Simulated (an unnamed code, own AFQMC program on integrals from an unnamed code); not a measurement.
# CHB (singlet): AFQMC on the coupled-cluster ladder at distance B1–C2 = 1.973 Å, 6-31G, part 2 of 3

unnamed code, Gaussian basis, and an in-house AFQMC program on its integrals; all values are calculated; 6-31G, frozen cores. Earlier steps stand in the parts before.

### 15 Phaseless AFQMC, single-determinant trial on RHF (settings varied)

It reads the integrals that the CCSD(T) run on this determinant wrote.

Launch:

```
> afqmc ham --method phaseless --trial hf --walkers 10 --populations 1 --least-time 40 --time-step 0.02 --steps-per-block 10 --equilibration-blocks 15 --max-blocks 100 --target-error 0.00136 --factor-cut 0.03 --seed 4786 --taylor-order 6
```

Standard output:

```text
orbitals 18  electrons 4 4  factors 38 of 285
reference energy -62.77494477 Eh
CCSD correlation -0.16857245 Eh in 15 cycles, weight of the determinant in the CISD state 0.7818
energy of the start -62.774945 Eh
 block  time / (1/Eh)  mean weight  energy / Eh
     1     0.200  0.9917  -62.799783
     2     0.400  1.0016  -62.825971
     3     0.600  1.0188  -62.846678
     4     0.800  1.0193  -62.873298
     5     1.000  1.0061  -62.917773
     6     1.200  1.0123  -62.937093
     7     1.400  1.0245  -62.995717
     8     1.600  1.0026  -62.995184
     9     1.800  1.0120  -63.010237
    10     2.000  0.9948  -63.000355
    11     2.200  1.0038  -63.018986
    13     2.600  1.0076  -63.026380
    15     3.000  0.9968  -62.934826
    17     3.400  1.0201  -62.933576
    19     3.800  0.9989  -62.990112
    21     4.200  1.0024  -63.110814
    23     4.600  1.0030  -63.039072
    25     5.000  0.9897  -62.990874
    27     5.400  0.9840  -62.987161
    29     5.800  1.0056  -62.988964
    31     6.200  0.9954  -62.936323
    33     6.600  0.9984  -63.015631
    35     7.000  1.0003  -62.960767
    37     7.400  0.9930  -62.899415
    39     7.800  0.9832  -62.865127
    41     8.200  0.9927  -62.858096
    43     8.600  0.9911  -62.886843
    45     9.000  0.9950  -62.912149
    47     9.400  0.9930  -62.925941
    49     9.800  1.0119  -62.865532
    51    10.200  0.9992  -62.843834
    53    10.600  0.9969  -62.867404
    55    11.000  1.0112  -62.853322
    57    11.400  1.0033  -62.841681
    59    11.800  1.0051  -62.892824
    61    12.200  0.9959  -62.874278
    63    12.600  1.0158  -62.970951
    65    13.000  1.0111  -62.992848
    67    13.400  1.0108  -62.999034
    69    13.800  0.9800  -62.850238
    71    14.200  1.0146  -62.996843
    73    14.600  1.0054  -63.047653
    75    15.000  1.0119  -62.954663
    77    15.400  1.0009  -62.971231
    79    15.800  1.0078  -62.901586
    81    16.200  1.0124  -63.076870
    83    16.600  1.0404  -63.510225
    85    17.000  1.0075  -63.091567
    87    17.400  0.9900  -62.899387
    89    17.800  0.9981  -62.863193
    91    18.200  0.9839  -62.888869
    93    18.600  0.9831  -62.925307
    95    19.000  0.9749  -62.933099
    97    19.400  1.0145  -62.900399
    99    19.800  0.9796  -62.997013
   101    20.200  1.0148  -62.968881
   103    20.600  1.0088  -62.980303
   105    21.000  1.0032  -62.900409
   107    21.400  1.0037  -62.903386
   109    21.800  1.0245  -63.004803
   111    22.200  1.0085  -62.964561
   113    22.600  0.9919  -62.924550
   115    23.000  0.9800  -62.906892
blocks merged  error / Eh  count
     1  0.011115  100
     2  0.014662  50
     4  0.017032  25
     8  0.019027  12
energy -62.956921 +/- 0.017032 Eh
```

Energy -1713.1451 ± 0.4635 eV. The run doesn't count as converged. Caveats: constraint bias not in the error; error not settled; error above the target.

### 16 UHF

File in.yaml:

```yaml
crystal:
  periodic: [false, false, false]
  atoms:
    - {symbol: B, position_ang: [0.000000, 0.000000, 0.265288]}
    - {symbol: C, position_ang: [0.000000, 0.000000, -1.707712]}
    - {symbol: H, position_ang: [0.000000, 0.000000, 1.442424]}
basis:
  gaussian: {orbitals: 6-31G}
magnetization: {spin_polarized: true, initial_magnetization: 0}
hamiltonian: {xc: hf}
output: {orbitals: {seedname: orbitals}}
```

Launch:

```
> dft run in.yaml --threads 1 --pin off --events-out ev --progress --plain --max-ram 1382MiB
```

Standard output (excerpt; [...] marks lines left out):

```text
Functional definition: HF
  name "HF"
  cite "Fock, Z. Phys. 61, 126 (1930) doi:10.1007/BF01340294"
  parent pbe
[...]
285 factors; integrals over basis functions are off by at most 2.5e-4 eV
[...]
mean field -1709.57994002 eV, -62.8259040009 hartree, gradient 6.1e-6 eV, S^2 1.129512; 14 other end points of the search recorded, 0 dependent functions left out
reference -1709.57994002 eV, -62.8259040009 hartree; 6, 6 occupied and 14, 14 virtual orbitals, 285 factors
Total energy: -1709.57994002 eV, -62.8259040009 hartree
```

Run time: 1.5 s. Hardware: 1 thread of Intel Xeon at 2.50GHz (Skylake/Cascade Lake), shared host.

From the report: ⟨S²⟩ of the determinant 1.130 (pure singlet: 0.00). The determinant is far from a pure spin state, so its energy mixes those of several spin states (harmless only where they are near-degenerate, as at dissociation).

### 17 CCSD(T) on UHF

Edit in.yaml of step 16 so:

```diff
@@ -9,3 +9,2 @@
 magnetization: {spin_polarized: true, initial_magnetization: 0}
-hamiltonian: {xc: hf}
-output: {orbitals: {seedname: orbitals}}
+correlation: {method: ccsd_t, electrons: outside_noble_gas, hamiltonian_folder: ham}
```

Same command.

Standard output:

```text
Functional definition: HF
  name "HF"
  cite "Fock, Z. Phys. 61, 126 (1930) doi:10.1007/BF01340294"
  parent pbe
  exchange = exact_x
  correlation = 0
285 factors; integrals over basis functions are off by at most 2.5e-4 eV
mean field evaluation 1: about -1707.4369 eV, gradient 8.6e0 eV
mean field evaluation 2: about -1707.4370 eV, gradient 8.5e0 eV
mean field evaluation 4: about -1708.1650 eV, gradient 1.8e0 eV
mean field evaluation 8: about -1708.1933 eV, gradient 5.7e-4 eV
mean field evaluation 16: about -1708.2425 eV, gradient 4.4e-1 eV
mean field evaluation 32: about -1709.5799 eV, gradient 2.0e-3 eV
mean field evaluation 64: about -1709.3254 eV, gradient 8.8e-3 eV
mean field evaluation 96: about -1707.6804 eV, gradient 1.0e1 eV
mean field evaluation 128: about -1708.1933 eV, gradient 2.3e-6 eV
mean field evaluation 160: about -1709.2925 eV, gradient 1.4e0 eV
mean field evaluation 192: about -1709.3255 eV, gradient 1.8e-6 eV
mean field evaluation 224: about -1709.5802 eV, gradient 2.2e-2 eV
mean field evaluation 256: about -1709.5297 eV, gradient 5.2e-1 eV
mean field evaluation 288: about -1709.4806 eV, gradient 3.8e-1 eV
mean field evaluation 320: about -1706.0759 eV, gradient 1.7e1 eV
mean field evaluation 352: about -1707.4189 eV, gradient 8.6e-1 eV
mean field evaluation 384: about -1706.9908 eV, gradient 2.6e0 eV
mean field evaluation 416: about -1709.3246 eV, gradient 1.5e-1 eV
mean field evaluation 448: about -1709.5769 eV, gradient 1.8e-1 eV
mean field evaluation 480: about -1709.4335 eV, gradient 1.3e0 eV
mean field evaluation 512: about -1708.6344 eV, gradient 1.3e-1 eV
mean field evaluation 544: about -1707.5547 eV, gradient 1.5e0 eV
mean field evaluation 576: about -1708.9844 eV, gradient 4.7e0 eV
mean field evaluation 608: about -1707.0017 eV, gradient 6.3e-1 eV
mean field evaluation 640: about -1706.1954 eV, gradient 1.1e1 eV
mean field evaluation 672: about -1706.9796 eV, gradient 5.4e-1 eV
mean field evaluation 704: about -1706.6837 eV, gradient 1.6e0 eV
mean field evaluation 736: about -1706.7550 eV, gradient 1.1e-3 eV
mean field evaluation 768: about -1706.8823 eV, gradient 1.7e0 eV
mean field evaluation 800: about -1705.3398 eV, gradient 3.0e-1 eV
mean field evaluation 832: about -1708.1933 eV, gradient 4.4e-4 eV
mean field evaluation 864: about -1709.5799 eV, gradient 7.4e-4 eV
mean field evaluation 896: about -1703.7483 eV, gradient 6.1e-3 eV
mean field evaluation 928: about -1706.9889 eV, gradient 8.6e-4 eV
mean field evaluation 960: about -1706.8590 eV, gradient 2.2e0 eV
mean field evaluation 992: about -1706.4656 eV, gradient 2.3e-1 eV
mean field evaluation 1024: about -1707.2200 eV, gradient 6.4e0 eV
mean field evaluation 1056: about -1703.7449 eV, gradient 2.9e-2 eV
mean field evaluation 1088: about -1709.5577 eV, gradient 4.8e-1 eV
mean field evaluation 1120: about -1706.5051 eV, gradient 2.5e0 eV
mean field evaluation 1152: about -1706.9070 eV, gradient 2.1e0 eV
mean field evaluation 1184: about -1709.3518 eV, gradient 1.6e0 eV
mean field evaluation 1216: about -1709.2955 eV, gradient 7.7e-1 eV
mean field evaluation 1248: about -1708.3038 eV, gradient 5.8e0 eV
mean field evaluation 1280: about -1709.3251 eV, gradient 9.7e-2 eV
mean field evaluation 1312: about -1707.0017 eV, gradient 2.3e0 eV
mean field evaluation 1344: about -1707.4177 eV, gradient 7.2e-1 eV
mean field evaluation 1376: about -1706.9888 eV, gradient 1.9e-1 eV
mean field evaluation 1408: about -1706.9860 eV, gradient 2.7e-1 eV
mean field evaluation 1440: about -1708.1933 eV, gradient 6.8e-4 eV
mean field evaluation 1472: about -1707.7251 eV, gradient 2.5e-1 eV
mean field evaluation 1504: about -1709.3255 eV, gradient 5.0e-4 eV
mean field evaluation 1536: about -1709.1799 eV, gradient 7.9e-1 eV
mean field evaluation 1568: about -1708.6308 eV, gradient 7.6e-4 eV
mean field evaluation 1600: about -1707.2889 eV, gradient 6.8e-1 eV
mean field evaluation 1632: about -1706.9889 eV, gradient 1.9e-3 eV
mean field evaluation 1664: about -1706.9889 eV, gradient 9.1e-3 eV
mean field evaluation 1696: about -1706.5852 eV, gradient 9.8e0 eV
mean field evaluation 1728: about -1706.8207 eV, gradient 5.5e0 eV
mean field evaluation 1760: about -1709.5799 eV, gradient 6.1e-3 eV
mean field evaluation 1792: about -1708.8141 eV, gradient 5.6e0 eV
mean field -1709.57994002 eV, -62.8259040009 hartree, gradient 2.3e-6 eV, S^2 1.129500; 31 other end points of the search recorded, 0 dependent functions left out
determinant -1709.57994002 eV, -62.8259040009 hartree, with singles and doubles -1713.09324433 eV, -62.9550155528 hartree
determinant -1709.32545004 eV, -62.8165516666 hartree, with singles and doubles -1712.67715566 eV, -62.9397245764 hartree
determinant -1709.20640020 eV, -62.8121766656 hartree, with singles and doubles -1713.19505910 eV, -62.9587571766 hartree
determinant -1708.63075714 eV, -62.7910221733 hartree, with singles and doubles -1711.52886817 eV, -62.8975257892 hartree
determinant -1708.19326861 eV, -62.7749447665 hartree, with singles and doubles -1712.81950310 eV, -62.9449557482 hartree
determinant -1707.72859431 eV, -62.7578683008 hartree, with singles and doubles -1711.42070559 eV, -62.8935508876 hartree
determinant -1706.98886089 eV, -62.7306835990 hartree, with singles and doubles -1710.24030951 eV, -62.8501721320 hartree
determinant -1706.75498765 eV, -62.7220889161 hartree, with singles and doubles -1711.55364042 eV, -62.8984361526 hartree
determinant -1706.45407525 eV, -62.7110305895 hartree, with singles and doubles -1711.34284607 eV, -62.8906896031 hartree
determinant -1709.57994002 eV, -62.8259040009 hartree, with singles and doubles -1713.14714486 eV, -62.9569963608 hartree
determinant -1709.32545004 eV, -62.8165516666 hartree, with singles and doubles -1712.83057449 eV, -62.9453626144 hartree
determinant -1709.20640020 eV, -62.8121766656 hartree, with singles and doubles -1713.20976679 eV, -62.9592976742 hartree
determinant -1708.19326861 eV, -62.7749447665 hartree, with singles and doubles -1712.81958078 eV, -62.9449586028 hartree
mean field evaluation 1824: about -1709.2064 eV, gradient 2.6e-5 eV
2 core orbitals not correlated: weight in the atoms' cores, before any rotation towards them, 1.000 or more for the frozen orbitals, at most 0.000 for the correlated occupied ones
reference -1709.20640020 eV, -62.8121766657 hartree; 4, 4 occupied and 14, 14 virtual orbitals, 285 factors
second order -2.88113716 eV of doubles, -0.00000000 eV of singles
cycle   1  -4.00336976 eV  change   -3.2e-6 eV  update   7.3e-6
cycle   2  -4.00336356 eV  change    6.2e-6 eV  update   3.2e-6
cycle   3  -4.00336137 eV  change    2.2e-6 eV  update   1.8e-6
perturbative correction -0.28054062 eV, -0.0103096775 hartree
WARN: the results are in doubt because among natural orbitals full CI differs from the method by +0.315 eV
Total energy: -1713.49030219 eV, -62.9696071600 hartree
In doubt: among natural orbitals full CI differs from the method by +0.315 eV
```

Wall time 9 s (1 thread of Intel Xeon at 2.50GHz (Skylake/Cascade Lake), shared host).

From the report: ⟨S²⟩ of the determinant 1.000 (pure singlet: 0.00); correlation -4.2839 eV; T1 0.087; largest double amplitude 0.17. The determinant is far from a pure spin state, so its energy mixes those of several spin states (harmless only where they are near-degenerate, as at dissociation). Mind the lines of doubt at the end of the log.

This run also writes the integrals to the folder ham.

### 18 Full CI in the symmetry of the determinant

File in.yaml:

```yaml
crystal:
  periodic: [false, false, false]
  atoms:
    - {symbol: B, position_ang: [0.000000, 0.000000, 0.265288]}
    - {symbol: C, position_ang: [0.000000, 0.000000, -1.707712]}
    - {symbol: H, position_ang: [0.000000, 0.000000, 1.442424]}
basis:
  gaussian: {orbitals: 6-31G, occupation: {up: {"A1": 5, "B2": 1}, down: {"A1": 5, "B1": 1}}}
correlation: {method: fci, electrons: outside_noble_gas}
```

Launched as before.

Standard output:

```text
Functional definition: HF
  name "HF"
  cite "Fock, Z. Phys. 61, 126 (1930) doi:10.1007/BF01340294"
  parent pbe
  exchange = exact_x
  correlation = 0
444 factors; integrals over basis functions are off by at most 8.6e-8 eV
Error: restricted determinants cannot hold 0 alpha and 1 beta electrons in irrep 1 (counted from 0)
```

It took 0.3 s on 1 thread of Intel Xeon at 2.50GHz (Skylake/Cascade Lake), shared host.

The run was refused; it gives no energy for the table.

### 19 CCSDT(Q) on UHF

File in.yaml:

```yaml
crystal:
  periodic: [false, false, false]
  atoms:
    - {symbol: B, position_ang: [0.000000, 0.000000, 0.265288]}
    - {symbol: C, position_ang: [0.000000, 0.000000, -1.707712]}
    - {symbol: H, position_ang: [0.000000, 0.000000, 1.442424]}
basis:
  gaussian: {orbitals: 6-31G}
magnetization: {spin_polarized: true, initial_magnetization: 0}
correlation: {method: ccsdt_q, electrons: outside_noble_gas}
```

Same command.

Standard output:

```text
Functional definition: HF
  name "HF"
  cite "Fock, Z. Phys. 61, 126 (1930) doi:10.1007/BF01340294"
  parent pbe
  exchange = exact_x
  correlation = 0
444 factors; integrals over basis functions are off by at most 8.6e-8 eV
mean field evaluation 1: about -1707.4369 eV, gradient 8.6e0 eV
mean field evaluation 2: about -1707.4370 eV, gradient 8.5e0 eV
mean field evaluation 4: about -1708.1651 eV, gradient 1.8e0 eV
mean field evaluation 8: about -1708.1933 eV, gradient 5.7e-4 eV
mean field evaluation 16: about -1708.2423 eV, gradient 4.4e-1 eV
mean field evaluation 32: about -1709.5800 eV, gradient 1.7e-3 eV
mean field evaluation 64: about -1709.3221 eV, gradient 2.7e-1 eV
mean field evaluation 96: about -1708.2008 eV, gradient 2.7e-1 eV
mean field evaluation 128: about -1708.6313 eV, gradient 7.8e-3 eV
mean field evaluation 160: about -1709.3255 eV, gradient 8.4e-7 eV
mean field evaluation 192: about -1709.5799 eV, gradient 1.7e-2 eV
mean field evaluation 224: about -1708.6674 eV, gradient 2.1e0 eV
mean field evaluation 256: about -1709.3590 eV, gradient 7.9e-1 eV
mean field evaluation 288: about -1709.3255 eV, gradient 6.6e-3 eV
mean field evaluation 320: about -1708.1812 eV, gradient 4.1e-1 eV
mean field evaluation 352: about -1707.2400 eV, gradient 9.0e-1 eV
mean field evaluation 384: about -1707.4955 eV, gradient 2.7e0 eV
mean field evaluation 416: about -1709.3255 eV, gradient 2.6e-3 eV
mean field evaluation 448: about -1709.5799 eV, gradient 6.9e-3 eV
mean field evaluation 480: about -1709.5798 eV, gradient 4.9e-2 eV
mean field evaluation 512: about -1708.6308 eV, gradient 2.3e-2 eV
mean field evaluation 544: about -1707.2412 eV, gradient 8.9e-1 eV
mean field evaluation 576: about -1704.0551 eV, gradient 1.6e1 eV
mean field evaluation 608: about -1706.9892 eV, gradient 2.4e-2 eV
mean field evaluation 640: about -1706.1084 eV, gradient 6.8e0 eV
mean field evaluation 672: about -1706.9889 eV, gradient 2.3e-3 eV
mean field evaluation 704: about -1706.7551 eV, gradient 1.4e-1 eV
mean field evaluation 736: about -1703.9792 eV, gradient 1.6e1 eV
mean field evaluation 768: about -1706.9889 eV, gradient 1.1e-2 eV
mean field evaluation 800: about -1705.3435 eV, gradient 3.5e-3 eV
mean field evaluation 832: about -1706.7521 eV, gradient 3.0e-1 eV
mean field evaluation 864: about -1709.2985 eV, gradient 6.7e-1 eV
mean field evaluation 896: about -1704.1316 eV, gradient 5.5e0 eV
mean field evaluation 928: about -1699.9558 eV, gradient 1.5e1 eV
mean field evaluation 960: about -1706.9889 eV, gradient 1.0e-2 eV
mean field evaluation 992: about -1706.4547 eV, gradient 1.2e-1 eV
mean field evaluation 1024: about -1705.2674 eV, gradient 2.6e-1 eV
mean field evaluation 1056: about -1709.3237 eV, gradient 3.8e-2 eV
mean field evaluation 1088: about -1709.5799 eV, gradient 1.5e-2 eV
mean field evaluation 1120: about -1706.7345 eV, gradient 4.3e-1 eV
mean field evaluation 1152: about -1706.6204 eV, gradient 1.4e0 eV
mean field evaluation 1184: about -1709.5799 eV, gradient 2.3e-2 eV
mean field evaluation 1216: about -1709.3255 eV, gradient 3.9e-3 eV
mean field evaluation 1248: about -1709.2203 eV, gradient 3.5e-1 eV
mean field evaluation 1280: about -1705.8396 eV, gradient 5.3e0 eV
mean field evaluation 1312: about -1707.3676 eV, gradient 7.6e-1 eV
mean field evaluation 1344: about -1707.5162 eV, gradient 2.6e0 eV
mean field evaluation 1376: about -1705.6876 eV, gradient 7.9e0 eV
mean field evaluation 1408: about -1706.6591 eV, gradient 7.4e0 eV
mean field evaluation 1440: about -1707.4771 eV, gradient 8.4e-1 eV
mean field evaluation 1472: about -1709.5619 eV, gradient 5.2e-1 eV
mean field evaluation 1504: about -1709.3254 eV, gradient 2.4e-2 eV
mean field evaluation 1536: about -1708.9834 eV, gradient 3.4e0 eV
mean field evaluation 1568: about -1708.6308 eV, gradient 2.1e-2 eV
mean field evaluation 1600: about -1707.4087 eV, gradient 1.1e0 eV
mean field evaluation 1632: about -1703.7149 eV, gradient 1.7e1 eV
mean field evaluation 1664: about -1708.9869 eV, gradient 2.0e0 eV
mean field evaluation 1696: about -1707.7295 eV, gradient 1.1e-1 eV
mean field evaluation 1728: about -1707.0665 eV, gradient 2.8e0 eV
mean field evaluation 1760: about -1707.7266 eV, gradient 3.1e-2 eV
mean field -1709.57995638 eV, -62.8259046019 hartree, gradient 1.8e-6 eV, S^2 1.129502; 31 other end points of the search recorded, 0 dependent functions left out
determinant -1709.57995638 eV, -62.8259046019 hartree, with singles and doubles -1713.09328724 eV, -62.9550171297 hartree
determinant -1709.32546046 eV, -62.8165520494 hartree, with singles and doubles -1712.67716265 eV, -62.9397248330 hartree
determinant -1709.20643114 eV, -62.8121778028 hartree, with singles and doubles -1713.19509801 eV, -62.9587586064 hartree
determinant -1708.63077154 eV, -62.7910227025 hartree, with singles and doubles -1711.52890306 eV, -62.8975270716 hartree
determinant -1708.19328302 eV, -62.7749452961 hartree, with singles and doubles -1712.81951127 eV, -62.9449560486 hartree
determinant -1707.72864425 eV, -62.7578701362 hartree, with singles and doubles -1711.42075366 eV, -62.8935526542 hartree
determinant -1706.98890943 eV, -62.7306853829 hartree, with singles and doubles -1710.24036738 eV, -62.8501742587 hartree
determinant -1706.75502234 eV, -62.7220901908 hartree, with singles and doubles -1711.55366622 eV, -62.8984371009 hartree
determinant -1706.45413013 eV, -62.7110326062 hartree, with singles and doubles -1711.34288809 eV, -62.8906911476 hartree
determinant -1709.57995638 eV, -62.8259046019 hartree, with singles and doubles -1713.14718802 eV, -62.9569979468 hartree
determinant -1709.32546046 eV, -62.8165520494 hartree, with singles and doubles -1712.83058510 eV, -62.9453630042 hartree
determinant -1709.20643114 eV, -62.8121778028 hartree, with singles and doubles -1713.20980742 eV, -62.9592991672 hartree
determinant -1708.19328302 eV, -62.7749452961 hartree, with singles and doubles -1712.81958983 eV, -62.9449589353 hartree
mean field evaluation 1792: about -1709.2064 eV, gradient 1.1e-9 eV
2 core orbitals not correlated: weight in the atoms' cores, before any rotation towards them, 1.000 or more for the frozen orbitals, at most 0.000 for the correlated occupied ones
reference -1709.20643114 eV, -62.8121778028 hartree; 4, 4 occupied and 14, 14 virtual orbitals, 444 factors
second order -2.88117319 eV of doubles, -0.00000000 eV of singles
cycle   1  -3.31286444 eV  change   -4.3e-1 eV  update   1.4e-1
cycle   2  -3.77035109 eV  change   -4.6e-1 eV  update   7.8e-2
cycle   3  -4.23121733 eV  change   -4.6e-1 eV  update   6.6e-2
cycle   4  -4.21115973 eV  change    2.0e-2 eV  update   2.9e-2
cycle   5  -4.26985830 eV  change   -5.9e-2 eV  update   2.0e-2
cycle   6  -4.29691037 eV  change   -2.7e-2 eV  update   1.4e-2
cycle   7  -4.29176030 eV  change    5.2e-3 eV  update   1.2e-2
cycle   8  -4.30038555 eV  change   -8.6e-3 eV  update   1.2e-2
cycle   9  -4.33569707 eV  change   -3.5e-2 eV  update   1.1e-2
cycle  10  -4.37796571 eV  change   -4.2e-2 eV  update   1.0e-2
cycle  11  -4.45459892 eV  change   -7.7e-2 eV  update   7.7e-3
cycle  12  -4.45052505 eV  change    4.1e-3 eV  update   3.8e-3
cycle  13  -4.46210419 eV  change   -1.2e-2 eV  update   2.2e-3
cycle  14  -4.46320214 eV  change   -1.1e-3 eV  update   1.1e-3
cycle  15  -4.46418825 eV  change   -9.9e-4 eV  update   6.6e-4
cycle  16  -4.46407572 eV  change    1.1e-4 eV  update   4.4e-4
cycle  17  -4.46404874 eV  change    2.7e-5 eV  update   2.8e-4
cycle  18  -4.46376793 eV  change    2.8e-4 eV  update   1.8e-4
cycle  19  -4.46401682 eV  change   -2.5e-4 eV  update   1.2e-4
cycle  20  -4.46411344 eV  change   -9.7e-5 eV  update   6.2e-5
cycle  21  -4.46414274 eV  change   -2.9e-5 eV  update   3.6e-5
cycle  22  -4.46415389 eV  change   -1.1e-5 eV  update   2.0e-5
cycle  23  -4.46414261 eV  change    1.1e-5 eV  update   1.2e-5
cycle  24  -4.46414773 eV  change   -5.1e-6 eV  update   5.5e-6
cycle  25  -4.46415207 eV  change   -4.3e-6 eV  update   3.0e-6
cycle  26  -4.46415607 eV  change   -4.0e-6 eV  update   1.5e-6
cycle  27  -4.46415810 eV  change   -2.0e-6 eV  update   9.0e-7
cycle  28  -4.46416113 eV  change   -3.0e-6 eV  update   6.2e-7
cycle  29  -4.46416168 eV  change   -5.5e-7 eV  update   2.7e-7
cycle  30  -4.46416181 eV  change   -1.3e-7 eV  update   1.6e-7
cycle  31  -4.46416212 eV  change   -3.1e-7 eV  update   1.2e-7
perturbative correction -0.09349339 eV, -0.0034358187 hartree
WARN: the results are in doubt because among natural orbitals full CI differs from the method by +0.544 eV
Total energy: -1713.76408665 eV, -62.9796685535 hartree
In doubt: among natural orbitals full CI differs from the method by +0.544 eV
```

It took 17 s on 1 thread of Intel Xeon at 2.50GHz (Skylake/Cascade Lake), shared host.

From the report: ⟨S²⟩ of the determinant 1.000 (pure singlet: 0.00); correlation -4.5577 eV; T1 0.073; largest double amplitude 0.52. The determinant is far from a pure spin state, so its energy mixes those of several spin states (harmless only where they are near-degenerate, as at dissociation). The program marks this result as in doubt; its last lines say why.

(Continued in part 3 of 3.)
